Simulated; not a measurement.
# WSe₂, first-principles data

WSe2:
```
CELL_PARAMETERS angstrom
      3.25020     0.00000     0.00000
     -1.62510     2.81476     0.00000
      0.00000     0.00000    12.81838
ATOMIC_POSITIONS crystal
  W  0.33333 0.66667 0.25000
  W  0.66667 0.33333 0.75000
  Se 0.33333 0.66667 0.61999
  Se 0.66667 0.33333 0.11999
  Se 0.66667 0.33333 0.38001
  Se 0.33333 0.66667 0.88001
```

Space group P6_3/mmc (No. 194); conventional cell a = b = 3.2502 Å, c = 12.8184 Å, α = β = 90.00°, γ = 120.00°.

Method: LDA (plane waves, PAW). Geometry: relaxed at this level of theory. Other levels are named where they apply.

**Cell and energy**

```json
{
  "volume_per_atom": "19.54 Å³",
  "density": "9.68 g/cm³",
  "Formation energy from the elements (no fitted shifts)": "-0.61 eV/atom"
}
```

**Electronic structure**

```json
{
  "band_gap": "0.86 eV (indirect)",
  "valence_band_maximum": "at Γ",
  "conduction_band_minimum": "on the K–Γ line, 45 % of the way from K (6 equivalent valleys)",
  "smallest_direct_gap_on_the_standard_path": "1.61 eV",
  "electron_effective_mass": "0.39, 0.42, 0.50 mₑ (principal values)",
  "hole_effective_mass": "0.75, 0.75, 1.2 mₑ (principal values)"
}
```

**Mechanics**

```json
{
  "Elastic constants (relaxed ions, GPa)": "C11 = 211, C12 = 40.4, C13 = 12.3, C33 = 51.8, C44 = 20.9",
  "mechanical_stability": "stable (all eigenvalues of C positive)",
  "hill_bulk_and_shear_moduli": "54.3 and 42.8 GPa",
  "Young's modulus": "102 GPa",
  "Poisson's ratio": "0.19",
  "debye_temperature_from_the_elastic_constants": "256 K"
}
```

**Dielectric response**

```json
{
 "Electronic dielectric constant ε∞ (DFPT)": "15.3 (xx = yy), 8.06 (zz)",
 "Static dielectric constant ε0 (ions relaxed, cell fixed)": "15.6 (xx = yy), 8.15 (zz)",
 "Born charges (a third of the trace)": "W -1.21, Se +0.60 e"
}
```

**Phonons**

```json
{
  "Highest zone-centre frequency (without LO–TO term)": "310 cm⁻¹",
  "zone_centre_stability": "no imaginary mode at Γ",
  "dynamical_stability_on_the_path": "stable (no imaginary branch)",
  "zero_point_energy": "35.4 meV/atom",
  "Vibrational entropy at 300 K": "30.5 J/(K·mol of atoms)"
}
```

Measured values beside these (the calculation is for a static lattice, so differences also hold thermal and zero-point effects unless the basis says static lattice):

```tsv
quantity	measured	LDA	basis and source
gap (eV)	1.20	0.86 (no spin–orbit coupling)	bulk 2H; room temperature; as given in Carlos M. O. Bastos, Rafael Besse, Juarez L. F. Da Silva et al., Physical Review Materials (2019), arXiv:1903.08112
a (Å)	3.282	3.250	room temperature; 300 K; as given in arXiv:1605.07067
c (Å)	12.960	12.818	room temperature; 300 K; as given in arXiv:1605.07067
```

Symmetry was held in the LDA relaxation. No spin polarisation was allowed. A crystal of weakly bound layers computed without a dispersion correction: the cell and the soft elastic constants depend strongly on that. The references are the lowest solids computed at this level, not always the standard phases. Spin–orbit coupling is left out wherever it is not named.

Potentials: the later of the program's two PAW sets.
